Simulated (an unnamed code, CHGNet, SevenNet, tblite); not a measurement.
## Zinc-blende BAs, elastic constant C44

Reference value: 149 GPa (measured, room temperature, not corrected to a static lattice, our sources range from 149 to 173; as tabulated in Kang et al. (2019), arXiv:1911.11281).

| level (code) | value (GPa) | cell (Å³/atom) |
|---|---|---|
| GFN1-xTB (tblite) | 154 | 13.09 |
| GFN2-xTB (tblite) | 105 | 14.53 |
| CHGNet 0.3.0 | 40.1 | 14.23 |
| SevenNet-l3i5 | 68.2 | 14.00 |
| LDA (unnamed code) | 156 | 13.25 |
| PBE (unnamed code) | ? | 13.90 |
| PBEsol (unnamed code) | 150 | 13.55 |
| PBE-D3(BJ) (unnamed code) | 154 | 13.52 |
| r²SCAN (unnamed code) | 157 | 13.68 |
| HSE06 (unnamed code) | 160 | 13.58 |
| PBE0 (unnamed code) | 161 | 13.57 |

Problem. Complete the blanks.

Solution. 
- PBE (unnamed code), value (GPa): 145

Differences against the reference: GFN1-xTB +3.4 %, GFN2-xTB -30 %, CHGNet 0.3.0 -73 %, SevenNet-l3i5 -54 %, LDA +4.7 %, PBE -2.7 %, PBEsol +0.7 %, PBE-D3(BJ) +3.4 %, r²SCAN +5.4 %, HSE06 +7.4 %, PBE0 +8.1 %.

The levels aren't ranked against this reference (sources at odds).

The measured value isn't corrected to a static lattice, so vibrations enter the comparison. A static lattice is as a rule stiffer than a warm one, by over a tenth in soft solids.  GFN1-xTB, GFN2-xTB: the method was fitted mainly to molecules. GFN1-xTB, GFN2-xTB: the run uses a supercell at the zone centre in place of a k mesh. PBE-D3(BJ): the dispersion coefficients are held fixed in the derivatives. Each level is taken at its own relaxed cell. Cutoffs and k meshes differ between the levels. The unnamed code's density-functional and Hartree–Fock values are scalar-relativistic unless marked +SOC, with PAW data made under PBE.

Machine-learned potentials (CHGNet 0.3.0, SevenNet-l3i5) are trained on DFT data: a solid inside that data is no test of them.

Differences are worked out from the printed values.
